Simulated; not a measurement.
B20 (FeSi-type) RuSi, band gap

Reference value: 0.28 ± 0.03 eV (measured, temperature not stated, no zero-point or thermal correction, resistivity; middle of the range; as tabulated in Tomczak (2018), arXiv:1802.07220).

```csv
level (code),value (eV),cell (Å³/atom),difference (eV)
LDA+SOC,0.14 (indirect),13.03,-0.14
BLYP,0.21,13.03,-0.07
PBE+SOC,0.16 (indirect),13.03,-0.12
PBEsol+SOC,0.15 (indirect),13.03,-0.13
RPBE,0.23,13.03,-0.05
PBE-D3(BJ),0.25,12.86,-0.03
PBE-D4,0.25,12.91,-0.03
r²SCAN+SOC,0.22 (indirect),13.03,-0.06
```

The reference is too small against the doubts on it for a ranking.

Density-functional gaps are differences of (generalised) Kohn–Sham levels of a static lattice; semilocal ones lie below quasiparticle gaps as a rule. Measured gaps hold zero-point and thermal shifts unless a correction is named. Levels without +SOC have no spin–orbit coupling; where heavier elements are present it shifts gaps, mostly down, and can invert bands.  PBE-D3(BJ), PBE-D4: the gap is read on the k mesh or supercell of the run alone and can be too large. Values are at the measured cell (atoms relaxed with PBEsol); PBE-D3(BJ) at the level's own equilibrium cell; PBE-D4 at the level's own relaxed cell. Cutoffs differ between the levels. The program's density-functional and Hartree–Fock values are scalar-relativistic unless marked +SOC, with PAW data made under PBE.

Differences are worked out from the printed values.

The program is an electronic-structure code.
